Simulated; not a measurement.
Data:

Mg₂Sn:
```cif
data_Mg2Sn
_chemical_formula_sum 'Sn1 Mg2'
_space_group_name_H-M_alt 'P 1'
_space_group_IT_number 1
_cell_length_a 4.77004
_cell_length_b 4.77004
_cell_length_c 4.77004
_cell_angle_alpha 60.000
_cell_angle_beta 60.000
_cell_angle_gamma 60.000
loop_
_space_group_symop_operation_xyz
  'x, y, z'
loop_
_atom_site_label
_atom_site_type_symbol
_atom_site_fract_x
_atom_site_fract_y
_atom_site_fract_z
_atom_site_occupancy
Sn1 Sn 0.00000 0.00000 0.00000 1
Mg1 Mg 0.25000 0.25000 0.25000 1
Mg2 Mg 0.75000 0.75000 0.75000 1
```

This is the PBEsol-relaxed structure.

All from plane-wave PAW PBEsol, unless another level is named. Estimate the Young's modulus.

68.6 GPa.

What about the elastic constants (relaxed ions, GPa)?

C11 = 75.1, C12 = 27.6, C44 = 30.8.

Space group Fm-3m (fluorite or antifluorite type). The PBEsol relaxation kept the symmetry of its start. The measured gap is 0.36 eV (indirect, Γ–X; temperature not stated; as given in Byungki Ryu, Sungjin Park, Eun-Ae Choi et al., Journal of the Korean Physical Society (2019), arXiv:1905.06140), which this level misses. As this level gives no gap, shear constants depend on the k-mesh and smearing (Fermi–Dirac, 0.1 eV here). Spin–orbit coupling is left out wherever it is not named.

Potentials: the later of the program's two PAW sets.
